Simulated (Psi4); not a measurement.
# B3LYP/aug-cc-pVTZ run of PN (phosphorus nitride)

What is the vertical singlet–triplet gap of PN (phosphorus nitride) at B3LYP/aug-cc-pVTZ? 

The calculation is run with Psi4 1.11.

**What was measured.**

NIST CCCBDB quotes, for the gas: dipole moment 2.75 D.

The results are compared with them further down.

## 1. The structure to begin with

PN has 2 atoms, charge 0, and is taken as a singlet. SMILES: `N#P`. Geometry: the measured bond length.

Bond lengths: N1–P2 1.491 Å.

## 2. Energy and forces at B3LYP/aug-cc-pVTZ

The input, job.py:

```python
import psi4

psi4.set_memory('1600 MB')
psi4.set_num_threads(1)
psi4.core.set_output_file('psi4.out', False)

molecule = psi4.geometry("""
0 1
N
P 1 1.490866
symmetry c1
""")

psi4.set_options({
    'basis': 'aug-cc-pVTZ',
    'reference': 'rks',
    'puream': True,
    'e_convergence': 1e-09,
    'd_convergence': 1e-08,
    'scf_type': 'pk',
    'dft_radial_points': 99,
    'dft_spherical_points': 590,
})

result, w = psi4.gradient('b3lyp', molecule=molecule, return_wfn=True)
psi4.oeprop(w, 'QUADRUPOLE', 'DIPOLE', 'MULLIKEN_CHARGES')
print('gradient / Eh bohr^-1')
print(result.np.round(6))
print(f'energy = {w.energy():.10f} Eh')
```

Command:

```
python job.py
```

psi4.out, cut to the lines that bear on the results:

```text
[...]
  Running in c1 symmetry.
[...]
  Nuclear repulsion =   37.269350243650337
[...]
  Multiplicity = 1
[...]
  Nalpha       = 11
  Nbeta        = 11
[...]
    Number of basis functions: 96
[...]
   @RKS iter   1:  -395.66433083069217   -4.30368e-02   1.02700e-02 DIIS/ADIIS
[...]
   @RKS iter  10:  -396.11757399170756   -4.33602e-10   9.06127e-09 DIIS
[...]
    Orbital Energies [Eh]
    ---------------------
    Doubly Occupied:
       1A    -77.137154     2A    -14.359131     3A     -6.603778
       4A     -4.765618     5A     -4.765618     6A     -4.760776
       7A     -0.857951     8A     -0.501029     9A     -0.340720
      10A     -0.340720    11A     -0.333496
[...]
  @RKS Final Energy:  -396.11757399170756
   => Energetics <=
    Nuclear Repulsion Energy =             37.2693502436503366
    One-Electron Energy =                -619.9507552603789691
    Two-Electron Energy =                 210.7924947646605176
    DFT Exchange-Correlation Energy =     -24.2286637396394191
    Empirical Dispersion Energy =           0.0000000000000000
    VV10 Nonlocal Energy =                  0.0000000000000000
    Total Energy =                       -396.1175739917075020
[...]
  -Total Gradient:
     Atom            X                  Y                   Z
    ------   -----------------  -----------------  -----------------
       1        0.000000000000    -0.000000000000    -0.003986047137
       2       -0.000000000000    -0.000000000000     0.003986160895
[...]
 Multipole Moments:
 ------------------------------------------------------------------------------------
     Multipole            Electronic (a.u.)      Nuclear  (a.u.)        Total (a.u.)
 ------------------------------------------------------------------------------------
 L = 1.  Multiply by 2.5417464519 to convert [e a0] to [Debye]
 Dipole X            :          0.0000000            0.0000000            0.0000000
 Dipole Y            :          0.0000000            0.0000000            0.0000000
 Dipole Z            :          1.5526991           -0.4240837            1.1286153
 Magnitude           :                                                    1.1286153
 L = 2.  Multiply by 1.3450342976 to convert [e a0^2] to [Debye ang]
 Quadrupole XX       :        -13.1388910            0.0000000          -13.1388910
 Quadrupole XY       :         -0.0000000            0.0000000           -0.0000000
[...]
  Mulliken Charges: (a.u.)
   Center  Symbol    Alpha    Beta     Spin     Total
       1     N     3.76401  3.76401  0.00000 -0.52803
       2     P     7.23599  7.23599  0.00000  0.52803
   Total alpha = 11.00000, Total beta = 11.00000, Total charge = -0.00000
```

The script printed:

```text
gradient / Eh bohr^-1
[[ 0.       -0.       -0.003986]
 [-0.       -0.        0.003986]]
energy = -396.1175739917 Eh
```

Wall time 16 s (1 thread of Intel Xeon Platinum 8488C (Sapphire Rapids), shared host); peak memory 0.88 GiB.

## 3. The triplet: a single-point energy at UB3LYP/aug-cc-pVTZ

The input, job.py:

```python
import psi4

psi4.set_memory('1600 MB')
psi4.set_num_threads(1)
psi4.set_output_file('run.log', False)

molecule = psi4.geometry("""
0 3
N
P 1 1.490866
symmetry c1
no_reorient
no_com
""")

psi4.set_options({
    'basis': 'aug-cc-pVTZ',
    'reference': 'uks',
    'puream': True,
    'e_convergence': 1e-09,
    'd_convergence': 1e-08,
    'scf_type': 'pk',
    'dft_radial_points': 99,
    'dft_spherical_points': 590,
    'maxiter': 100,
})

energy_value, wavefunction = psi4.energy("b3lyp", molecule=molecule, return_wfn=True)
print('E =', round(energy_value, 9))
```

Command:

```
python job.py
```

run.log, cut to the lines that bear on the results:

```text
[...]
  Running in c1 symmetry.
[...]
  Nuclear repulsion =   37.269350243650337
[...]
  Multiplicity = 3
[...]
  Nalpha       = 12
  Nbeta        = 10
[...]
    Number of basis functions: 96
[...]
   @UKS iter   1:  -395.56742050380376    5.38735e-02   9.54067e-03 DIIS/ADIIS
[...]
   @UKS iter  14:  -395.97317176732201   -9.60654e-12   8.66584e-09 DIIS
[...]
   @S^2 Observed:                2.017047187E+00
[...]
    Orbital Energies [Eh]
    ---------------------
    Alpha Occupied:
       1A    -77.155850     2A    -14.393824     3A     -6.616719
       4A     -4.781568     5A     -4.778309     6A     -4.775542
       7A     -0.902011     8A     -0.547713     9A     -0.405140
      10A     -0.381970    11A     -0.368218    12A     -0.184251
    Alpha Virtual:
      13A     -0.114102    14A      0.003172    15A      0.015376
      16A      0.039162    17A      0.041810    18A      0.067680
      19A      0.106792    20A      0.107436    21A      0.110396
      22A      0.110758    23A      0.112051    24A      0.196045
      25A      0.197690    26A      0.201916    27A      0.273930
[...]
  @UKS Final Energy:  -395.97317176732201
   => Energetics <=
    Nuclear Repulsion Energy =             37.2693502436503366
    One-Electron Energy =                -619.4702437918235773
    Two-Electron Energy =                 210.4638860391328592
    DFT Exchange-Correlation Energy =     -24.2361642582816827
    Empirical Dispersion Energy =           0.0000000000000000
    VV10 Nonlocal Energy =                  0.0000000000000000
    Total Energy =                       -395.9731717673220714
[...]
 Multipole Moments:
 ------------------------------------------------------------------------------------
     Multipole            Electronic (a.u.)      Nuclear  (a.u.)        Total (a.u.)
 ------------------------------------------------------------------------------------
 L = 1.  Multiply by 2.5417464519 to convert [e a0] to [Debye]
 Dipole X            :          0.0000000            0.0000000            0.0000000
 Dipole Y            :         -0.0000000            0.0000000           -0.0000000
 Dipole Z            :          0.8998311           -0.4240837            0.4757474
 Magnitude           :                                                    0.4757474
[...]
```

The script printed:

```text
E = -395.973171767
```

It took 12 s on 1 thread of Intel Xeon Platinum 8488C (Sapphire Rapids), shared host; peak memory 0.88 GiB.

## 4. Results

At B3LYP/aug-cc-pVTZ:

| quantity | value |
| --- | --- |
| singlet: total energy | -396.11757 Eh |
| singlet: dipole moment | 2.87 D |
| singlet: HOMO energy | -9.07 eV |
| singlet: LUMO energy | -2.67 eV |
| singlet: HOMO–LUMO gap | 6.40 eV |
| singlet: largest force on an atom | 0.205 eV/Å |
| triplet: total energy | -395.97317 Eh |
| triplet: dipole moment | 1.21 D |
| triplet: HOMO energy (highest over α and β) | -5.01 eV |
| triplet: ⟨S²⟩ | 2.017 |
| vertical energy of the triplet above the singlet | 3.929 eV |

In words: At this shape the triplet lies 3.93 eV (379 kJ/mol) above the singlet. At B3LYP/aug-cc-pVTZ: The measured dipole moment is 2.75 D (NIST CCCBDB); the computed value is 0.12 D (4 %) too high.
